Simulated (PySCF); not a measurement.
**C5H6 (Cyclopropylacetylene): PBE0/6-31G(d) (spherical functions)**

Wanted: a structure relaxation of C5H6 (Cyclopropylacetylene). 

Program for the calculation: PySCF 2.14.0.

1 further run of the same task is left out (it didn't finish).

**1. The molecule**

C5H6: 11 atoms, total charge 0, spin state singlet. SMILES: `C#CC1CC1`. The shape is that of a GFN2-xTB optimisation. The run starts from this shape.

Bond lengths: C1–C2 1.198 Å, C2–C3 1.428 Å, C3–C4 1.507 Å, C3–C5 1.507 Å, C4–C5 1.494 Å, C1–H6 1.048 Å, C3–H7 1.084 Å, C4–H8 1.080 Å, C4–H9 1.080 Å, C5–H10 1.080 Å, C5–H11 1.080 Å. Some angles: C1–C2–C3 179.8°, C2–C3–C4 119.2°, C2–C3–C5 119.2°, C4–C3–C5 59.5°, C3–C4–C5 60.3°, C3–C5–C4 60.3°, C2–C1–H6 179.9°, C2–C3–H7 113.7°, C4–C3–H7 117.5°, C5–C3–H7 117.5°.

**2. A structure relaxation at PBE0/6-31G(d) (spherical functions)**

File calc.py:

```python
# Cyclopropylacetylene
from pyscf import gto, dft
from pyscf.geomopt.geometric_solver import kernel as optimise

mol = gto.Mole()
mol.atom = '''
C     -0.876620     2.323460     0.191590
C     -0.252010     1.304720     0.275870
C      0.491980     0.089500     0.370560
C     -0.243570    -1.225240     0.354640
C      0.572210    -0.818370    -0.829130
H     -1.423990     3.214670     0.119190
H      1.370550     0.164420     1.001710
H      0.122740    -2.016780     0.990860
H     -1.319000    -1.196270     0.265030
H      1.506050    -1.326860    -1.016040
H      0.051650    -0.513250    -1.724270
'''
mol.spin = 0
mol.verbose = 3
mol.max_memory = 1860
mol.basis = '6-31g*'
mol.build()

mf = dft.RKS(mol, xc='pbe0')
mf.conv_tol = 1e-10
mf.grids.level = 1
converged, mol_eq = optimise(mf, maxsteps=60, convergence_set='GAU_TIGHT')
print('converged:', converged)
print(mol_eq.tostring())

mf.reset(mol_eq)
mol = mol_eq
mf.kernel()
if not mf.converged:
    mf = mf.newton().run(mf.mo_coeff, mf.mo_occ)
e_tot = mf.e_tot
print('E(%s) = %.9f' % ('PBE0', e_tot))
```

Run with:

```console
$ OMP_NUM_THREADS=1 python calc.py
```

Q: Predict the results. Wanted: total energy at the end; dipole moment; HOMO energy; LUMO energy; HOMO–LUMO gap.

**Answer.** As computed:

Level: PBE0/6-31G* (spherical functions).

| quantity | value |
| --- | --- |
| total energy at the end | -193.79327 Eh |
| dipole moment | 0.87 D |
| HOMO energy | -6.86 eV |
| LUMO energy | 1.59 eV |
| HOMO–LUMO gap | 8.44 eV |

**Reading.** At the final geometry: Bond lengths: C1–C2 1.209 Å, C2–C3 1.436 Å, C3–C4 1.514 Å, C3–C5 1.514 Å, C4–C5 1.493 Å, C1–H6 1.067 Å, C3–H7 1.088 Å, C4–H8 1.086 Å, C4–H9 1.085 Å, C5–H10 1.086 Å, C5–H11 1.085 Å. Some angles: C1–C2–C3 179.9°, C2–C3–C4 120.0°, C2–C3–C5 120.0°, C4–C3–C5 59.1°, C3–C4–C5 60.5°, C3–C5–C4 60.4°, C2–C1–H6 179.9°, C2–C3–H7 114.8°, C4–C3–H7 115.9°, C5–C3–H7 115.9°. The optimisation took 32 steps and changed the energy by -0.025 eV. Mulliken charges run from -0.52 on C1 to +0.32 on C2. The measured dipole moment is 0.89 D (NIST CCCBDB); the computed value is 0.02 D (2.1 %) too low.

**Sources of the measured values.**

From NIST CCCBDB, for the gas: dipole moment 0.89 D.

Cost: the PySCF run behind this (11 atoms in its input) took 2.5 min of wall time on one thread of AMD EPYC 9R45 (Zen 5). The host was shared with other jobs, which can slow a run.
